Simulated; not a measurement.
**CH₄ (triplet): one geometry, many settings at distance H1–H2 along a hydrogen transfer = 1.044 Å**

What do other methods and options give for CH₄ (triplet) at this geometry, and how long do they take?

Method: the settings change from run to run; program: unnamed code, Gaussian basis.

7 further runs of the same task are left out: 5 that didn't finish, 2 set aside as unsound or not needed.

## (1) The geometry

The geometry derives from fragments relaxed apart (PBE0/def2-TZVP) and kept rigid, so it is no stationary point. A hydrogen atom is moved between rigid fragments.

5 atoms, charge 0, spin multiplicity 3.

Atoms are counted from 1 here; the program's logs count them from 0.

Bond lengths: H2–C3 1.314 Å, C3–H4 1.079 Å, C3–H5 1.079 Å. Angles: H2–C3–H4 112.6°, H2–C3–H5 112.6°, H4–C3–H5 134.8°.

Coordinates:

```
H    -2.17937    0.00000    0.00000
H    -1.13537    0.00000    0.00000
C     0.17863    0.00000    0.00000
H     0.59310    0.00000    0.99616
H     0.59310    0.00000   -0.99616
```

## (2) CCSDT on ROHF/6-31G

Input file in.yaml:

```yaml
crystal:
  periodic: [false, false, false]
  atoms:
    - {symbol: H, position_ang: [-2.179372, 0.000000, 0.000000]}
    - {symbol: H, position_ang: [-1.135372, 0.000000, 0.000000]}
    - {symbol: C, position_ang: [0.178628, 0.000000, 0.000000]}
    - {symbol: H, position_ang: [0.593096, 0.000000, 0.996161]}
    - {symbol: H, position_ang: [0.593096, 0.000000, -0.996161]}
basis:
  gaussian: {orbitals: 6-31G}
magnetization: {spin_polarized: false, initial_magnetization: 2}
correlation: {method: ccsdt, electrons: outside_noble_gas}
```

Run with:

```sh
> dft run in.yaml --threads 1 --pin off --events-out ev --progress --plain --max-ram 2393MiB
```

The program printed (excerpt; [...] marks lines left out):

```text
Functional definition: HF
  name "HF"
  cite "Fock, Z. Phys. 61, 126 (1930) doi:10.1007/BF01340294"
  parent pbe
[...]
386 factors; integrals over basis functions are off by at most 1.6e-7 eV
[...]
mean field -1088.27304655 eV, -39.9932968027 hartree, gradient 6.8e-6 eV, S^2 2.000000; 1 other end points of the search recorded, 0 dependent functions left out
[...]
1 core orbitals not correlated: weight in the atoms' cores, before any rotation towards them, 1.000 or more for the frozen orbitals, at most 0.000 for the correlated occupied ones
reference -1088.27304655 eV, -39.9932968027 hartree; 5, 3 occupied and 11, 13 virtual orbitals, 386 factors
second order -2.30513188 eV of doubles, -0.19227306 eV of singles
cycle   1  -2.91473076 eV  change   -4.1e-1 eV  update   5.2e-2
[...]
cycle  13  -3.18336758 eV  change    7.1e-7 eV  update   3.0e-7
Total energy: -1091.45641413 eV, -40.1102834034 hartree
```

Wall time 0.57 s (1 thread of AMD EPYC 9R45, shared host).

From the report: correlation -3.1834 eV; T1 0.030; largest double amplitude 0.08.

## (3) BCCD on ROHF/def2-SVP

Changes to in.yaml since step 2:

```diff
@@ -9,4 +9,5 @@
 basis:
-  gaussian: {orbitals: 6-31G}
+  gaussian: {orbitals: def2-SVP}
 magnetization: {spin_polarized: false, initial_magnetization: 2}
-correlation: {method: ccsdt, electrons: outside_noble_gas}
+correlation: {method: bccd, electrons: valence}
+output: {forces: true}
```

Same command.

The program printed (excerpt; [...] marks lines left out):

```text
Functional definition: HF
  name "HF"
  cite "Fock, Z. Phys. 61, 126 (1930) doi:10.1007/BF01340294"
  parent pbe
[...]
358 factors; integrals over basis functions are off by at most 1.1e-3 eV
[...]
mean field -1087.92099841 eV, -39.9803592723 hartree, gradient 2.0e-6 eV, S^2 2.000000; 0 other end points of the search recorded, 0 dependent functions left out
1 core orbitals not correlated: weight in the atoms' cores, before any rotation towards them, 1.000 or more for the frozen orbitals, at most 0.000 for the correlated occupied ones
reference -1087.92099841 eV, -39.9803592723 hartree; 5, 3 occupied and 28, 30 virtual orbitals, 358 factors
second order -3.81748971 eV of doubles, -0.20500546 eV of singles
cycle   1  -4.55028724 eV  change   -5.2e-1 eV  update   4.9e-2
[...]
cycle  11  -4.72084229 eV  change    3.4e-6 eV  update   1.7e-6
[...]
Total energy: -1092.64184070 eV, -40.1538470266 hartree
Atom 0 at    -2.179372     0.000000     0.000000 Å, force     0.081476     0.000000    -0.000000 eV/Å
Atom 1 at    -1.135372     0.000000     0.000000 Å, force     1.210467    -0.000000    -0.000000 eV/Å
Atom 2 at     0.178628     0.000000     0.000000 Å, force    -2.576025     0.000000    -0.000000 eV/Å
Atom 3 at     0.593096     0.000000     0.996161 Å, force     0.642041    -0.000000     0.159947 eV/Å
Atom 4 at     0.593096     0.000000    -0.996161 Å, force     0.642041     0.000000    -0.159947 eV/Å
Dipole moment:     0.128333    -0.000000     0.000000 e Å
```

It took 0.72 s on 1 thread of AMD EPYC 9R45, shared host.

From the report: correlation -4.7208 eV; largest double amplitude 0.06.

## (4) BCCD on UHF/def2-SVPD

Changes to in.yaml since step 3:

```diff
@@ -9,5 +9,5 @@
 basis:
-  gaussian: {orbitals: def2-SVP}
-magnetization: {spin_polarized: false, initial_magnetization: 2}
-correlation: {method: bccd, electrons: valence}
-output: {forces: true}
+  gaussian: {orbitals: def2-SVPD}
+magnetization: {spin_polarized: true, initial_magnetization: 2}
+correlation: {method: bccd, electrons: outside_noble_gas, diis_vectors: 2}
+scf: {lower_state_search: off}
```

Same command.

The program printed (excerpt; [...] marks lines left out):

```text
Functional definition: HF
  name "HF"
  cite "Fock, Z. Phys. 61, 126 (1930) doi:10.1007/BF01340294"
  parent pbe
[...]
521 factors; integrals over basis functions are off by at most 1.1e-3 eV
[...]
mean field -1088.37933488 eV, -39.9972028270 hartree, gradient 2.1e-6 eV, S^2 2.055208; 0 other end points of the search recorded, 0 dependent functions left out
1 core orbitals not correlated: weight in the atoms' cores, before any rotation towards them, 1.000 or more for the frozen orbitals, at most 0.000 for the correlated occupied ones
reference -1088.37933488 eV, -39.9972028270 hartree; 5, 3 occupied and 46, 48 virtual orbitals, 521 factors
second order -3.75760504 eV of doubles, -0.00000000 eV of singles
cycle   1  -4.29353530 eV  change   -5.4e-1 eV  update   5.3e-2
[...]
cycle  12  -4.52024176 eV  change    1.8e-6 eV  update   5.3e-6
Total energy: -1092.89957665 eV, -40.1633186478 hartree
Checks for a lower state left out: stability, starts, cluster_reference, orbital_swaps, neighbouring_geometries, increment
```

Run time: 0.72 s. Hardware: 1 thread of AMD EPYC 9R45, shared host.

From the report: ⟨S²⟩ of the determinant 2.055 (pure triplet: 2.00); correlation -4.5202 eV; largest double amplitude 0.04.

## (5) BCCD on ROHF/6-31G

Changes to in.yaml since step 4:

```diff
@@ -9,5 +9,4 @@
 basis:
-  gaussian: {orbitals: def2-SVPD}
-magnetization: {spin_polarized: true, initial_magnetization: 2}
-correlation: {method: bccd, electrons: outside_noble_gas, diis_vectors: 2}
-scf: {lower_state_search: off}
+  gaussian: {orbitals: 6-31G}
+magnetization: {spin_polarized: false, initial_magnetization: 2}
+correlation: {method: bccd, electrons: outside_noble_gas}
```

Launched as before.

The program printed (excerpt; [...] marks lines left out):

```text
Functional definition: HF
  name "HF"
  cite "Fock, Z. Phys. 61, 126 (1930) doi:10.1007/BF01340294"
  parent pbe
[...]
255 factors; integrals over basis functions are off by at most 5.6e-4 eV
[...]
mean field -1088.27302936 eV, -39.9932961709 hartree, gradient 6.8e-6 eV, S^2 2.000000; 1 other end points of the search recorded, 0 dependent functions left out
[...]
1 core orbitals not correlated: weight in the atoms' cores, before any rotation towards them, 1.000 or more for the frozen orbitals, at most 0.000 for the correlated occupied ones
reference -1088.27302936 eV, -39.9932961709 hartree; 5, 3 occupied and 11, 13 virtual orbitals, 255 factors
second order -2.30509217 eV of doubles, -0.19227575 eV of singles
cycle   1  -2.95258296 eV  change   -4.5e-1 eV  update   5.2e-2
[...]
cycle  10  -3.13730715 eV  change    5.0e-6 eV  update   5.1e-6
Total energy: -1091.41033651 eV, -40.1085900823 hartree
```

Wall time 0.21 s (1 thread of AMD EPYC 9R45, shared host).

From the report: correlation -3.1373 eV; largest double amplitude 0.08.

## (6) CISDT/6-31G

Changes to in.yaml since step 5:

```diff
@@ -11,2 +11,2 @@
 magnetization: {spin_polarized: false, initial_magnetization: 2}
-correlation: {method: bccd, electrons: outside_noble_gas}
+correlation: {active_space: {ras: {orbitals: [3, 2, 11], electrons: 8, max_holes: 3, max_particles: 3}, fixed_orbitals: true}}
```

The command is unchanged.

The program printed:

```text
Functional definition: HF
  name "HF"
  cite "Fock, Z. Phys. 61, 126 (1930) doi:10.1007/BF01340294"
  parent pbe
  exchange = exact_x
  correlation = 0
255 factors; integrals over basis functions are off by at most 5.6e-4 eV
mean field evaluation 1: about -1087.7559 eV, gradient 1.0e1 eV
mean field evaluation 2: about -1087.7544 eV, gradient 1.0e1 eV
mean field evaluation 4: about -1088.2490 eV, gradient 1.3e0 eV
mean field evaluation 8: about -1088.2732 eV, gradient 1.7e-4 eV
mean field -1088.27302936 eV, -39.9932961709 hartree, gradient 6.8e-6 eV, S^2 2.000000; 0 other end points of the search recorded, 0 dependent functions left out
reference -1088.27302936 eV, -39.9932961709 hartree; 6, 4 occupied and 11, 13 virtual orbitals, 255 factors
state -1091.39198574 eV, -40.1079157038 hartree
Total energy: -1091.39198574 eV, -40.1079157038 hartree
```

Wall time 0.42 s (1 thread of AMD EPYC 9R45, shared host).

From the report: 29,600 determinants.

## (7) CCSDT on UHF/6-31++G**

Changes to in.yaml since step 6:

```diff
@@ -9,4 +9,5 @@
 basis:
-  gaussian: {orbitals: 6-31G}
-magnetization: {spin_polarized: false, initial_magnetization: 2}
-correlation: {active_space: {ras: {orbitals: [3, 2, 11], electrons: 8, max_holes: 3, max_particles: 3}, fixed_orbitals: true}}
+  gaussian: {orbitals: "6-31++G**"}
+magnetization: {spin_polarized: true, initial_magnetization: 2}
+correlation: {method: ccsdt, electrons: outside_noble_gas}
+accuracy: high
```

Launched as before.

The program printed (excerpt; [...] marks lines left out):

```text
Functional definition: HF
  name "HF"
  cite "Fock, Z. Phys. 61, 126 (1930) doi:10.1007/BF01340294"
  parent pbe
[...]
868 factors; integrals over basis functions are off by at most 3.2e-9 eV
[...]
mean field -1089.24410827 eV, -40.0289826627 hartree, gradient 2.9e-8 eV, S^2 2.054734; 0 other end points of the search recorded, 0 dependent functions left out
1 core orbitals not correlated: weight in the atoms' cores, before any rotation towards them, 1.000 or more for the frozen orbitals, at most 0.000 for the correlated occupied ones
reference -1089.24410827 eV, -40.0289826627 hartree; 5, 3 occupied and 37, 39 virtual orbitals, 868 factors
second order -3.60722153 eV of doubles, -0.00000000 eV of singles
cycle   1  -4.07239075 eV  change   -4.7e-1 eV  update   5.5e-2
[...]
cycle  23  -4.41308924 eV  change   1.4e-10 eV  update  4.0e-10
Total energy: -1093.65719751 eV, -40.1911607011 hartree
```

Run time: 4.4 s. Hardware: 1 thread of AMD EPYC 9R45, shared host.

From the report: ⟨S²⟩ of the determinant 2.055 (pure triplet: 2.00); correlation -4.4131 eV; T1 0.017; largest double amplitude 0.04.

## (8) MRCISD+Q(4,6)/6-31G

Changes to in.yaml since step 7:

```diff
@@ -9,5 +9,4 @@
 basis:
-  gaussian: {orbitals: "6-31++G**"}
-magnetization: {spin_polarized: true, initial_magnetization: 2}
-correlation: {method: ccsdt, electrons: outside_noble_gas}
-accuracy: high
+  gaussian: {orbitals: 6-31G}
+magnetization: {spin_polarized: false, initial_magnetization: 2}
+correlation: {method: fic_mrcisd_q, electrons: valence, active_space: {window: {electrons: 4, orbitals: 6}, states: [{multiplicity: 3, weights: [0.5, 1, 1]}, {multiplicity: 5, weights: [1]}], root: 0}}
```

The command is unchanged.

The program printed:

```text
Functional definition: HF
  name "HF"
  cite "Fock, Z. Phys. 61, 126 (1930) doi:10.1007/BF01340294"
  parent pbe
  exchange = exact_x
  correlation = 0
386 factors; integrals over basis functions are off by at most 1.6e-7 eV
mean field evaluation 1: about -1087.7559 eV, gradient 1.0e1 eV
mean field evaluation 2: about -1087.7544 eV, gradient 1.0e1 eV
mean field evaluation 4: about -1088.2491 eV, gradient 1.3e0 eV
mean field evaluation 8: about -1088.2732 eV, gradient 1.7e-4 eV
mean field -1088.27304655 eV, -39.9932968027 hartree, gradient 6.8e-6 eV, S^2 2.000000; 0 other end points of the search recorded, 0 dependent functions left out
reference -1088.27304655 eV, -39.9932968027 hartree; 6, 4 occupied and 11, 13 virtual orbitals, 386 factors
state -1089.03462501 eV, -40.0212842951 hartree
state -1082.29591505 eV, -39.7736412715 hartree
state -1080.97967258 eV, -39.7252702530 hartree
contracted CI cycle   1: correlation 0.00000000 eV, 0.0000000000 hartree, residual 1.18e1 eV
contracted CI cycle   2: correlation -2.20990309 eV, -0.0812124405 hartree, residual 2.32e0 eV
contracted CI cycle   3: correlation -2.31046350 eV, -0.0849079675 hartree, residual 6.06e-1 eV
contracted CI cycle   4: correlation -2.31707834 eV, -0.0851510585 hartree, residual 1.60e-1 eV
contracted CI cycle   5: correlation -2.31749815 eV, -0.0851664861 hartree, residual 3.91e-2 eV
contracted CI cycle   6: correlation -2.31752344 eV, -0.0851674154 hartree, residual 1.17e-2 eV
contracted CI cycle   7: correlation -2.31752565 eV, -0.0851674968 hartree, residual 3.70e-3 eV
contracted CI cycle   8: correlation -2.31752589 eV, -0.0851675057 hartree, residual 1.23e-3 eV
state -1089.03462501 eV, -40.0212842951 hartree; corrected -1091.45802371 eV, -40.1103425544 hartree
contracted CI cycle   1: correlation 0.00000000 eV, 0.0000000000 hartree, residual 1.14e1 eV
contracted CI cycle   2: correlation -2.12021377 eV, -0.0779164190 hartree, residual 2.25e0 eV
contracted CI cycle   3: correlation -2.22058271 eV, -0.0816049095 hartree, residual 6.34e-1 eV
contracted CI cycle   4: correlation -2.22825464 eV, -0.0818868476 hartree, residual 2.00e-1 eV
contracted CI cycle   5: correlation -2.22898398 eV, -0.0819136504 hartree, residual 6.70e-2 eV
contracted CI cycle   6: correlation -2.22908011 eV, -0.0819171831 hartree, residual 2.59e-2 eV
contracted CI cycle   7: correlation -2.22909520 eV, -0.0819177376 hartree, residual 9.71e-3 eV
contracted CI cycle   8: correlation -2.22909714 eV, -0.0819178090 hartree, residual 3.39e-3 eV
contracted CI cycle   9: correlation -2.22909737 eV, -0.0819178175 hartree, residual 1.09e-3 eV
state -1082.29591505 eV, -39.7736412715 hartree; corrected -1084.62570234 eV, -39.8592593753 hartree
contracted CI cycle   1: correlation 0.00000000 eV, 0.0000000000 hartree, residual 1.13e1 eV
contracted CI cycle   2: correlation -2.08230824 eV, -0.0765234163 hartree, residual 2.14e0 eV
contracted CI cycle   3: correlation -2.19334740 eV, -0.0806040303 hartree, residual 7.40e-1 eV
contracted CI cycle   4: correlation -2.20831661 eV, -0.0811541387 hartree, residual 3.14e-1 eV
contracted CI cycle   5: correlation -2.21074132 eV, -0.0812432448 hartree, residual 1.29e-1 eV
contracted CI cycle   6: correlation -2.21107280 eV, -0.0812554268 hartree, residual 4.07e-2 eV
contracted CI cycle   7: correlation -2.21110222 eV, -0.0812565078 hartree, residual 1.24e-2 eV
contracted CI cycle   8: correlation -2.21110488 eV, -0.0812566056 hartree, residual 4.29e-3 eV
contracted CI cycle   9: correlation -2.21110523 eV, -0.0812566185 hartree, residual 1.51e-3 eV
contracted CI cycle  10: correlation -2.21110528 eV, -0.0812566202 hartree, residual 5.63e-4 eV
state -1080.97967258 eV, -39.7252702530 hartree; corrected -1083.31719136 eV, -39.8111724836 hartree
state -1076.56616031 eV, -39.5630766687 hartree
contracted CI cycle   1: correlation 0.00000000 eV, 0.0000000000 hartree, residual 1.09e1 eV
contracted CI cycle   2: correlation -1.95210030 eV, -0.0717383629 hartree, residual 2.17e0 eV
contracted CI cycle   3: correlation -2.06064850 eV, -0.0757274357 hartree, residual 6.80e-1 eV
contracted CI cycle   4: correlation -2.07453185 eV, -0.0762376393 hartree, residual 3.18e-1 eV
contracted CI cycle   5: correlation -2.07922189 eV, -0.0764099950 hartree, residual 2.40e-1 eV
contracted CI cycle   6: correlation -2.08103185 eV, -0.0764765098 hartree, residual 1.26e-1 eV
contracted CI cycle   7: correlation -2.08137043 eV, -0.0764889525 hartree, residual 5.48e-2 eV
contracted CI cycle   8: correlation -2.08143554 eV, -0.0764913454 hartree, residual 2.19e-2 eV
contracted CI cycle   9: correlation -2.08144662 eV, -0.0764917525 hartree, residual 7.76e-3 eV
contracted CI cycle  10: correlation -2.08144799 eV, -0.0764918028 hartree, residual 2.66e-3 eV
contracted CI cycle  11: correlation -2.08144814 eV, -0.0764918082 hartree, residual 9.80e-4 eV
contracted CI cycle  12: correlation -2.08144816 eV, -0.0764918090 hartree, residual 3.56e-4 eV
state -1076.56616031 eV, -39.5630766687 hartree; corrected -1078.75576827 eV, -39.6435432769 hartree
Total energy: -1091.45802371 eV, -40.1103425544 hartree
```

Run time: 1.3 s. Hardware: 1 thread of AMD EPYC 9R45, shared host.

From the report: 112 determinants; active occupations (of the averaged states) 1.26, 1.20, 1.14, 0.38, 0.01, 0.01.

(Part 1 of 2 ends here.)
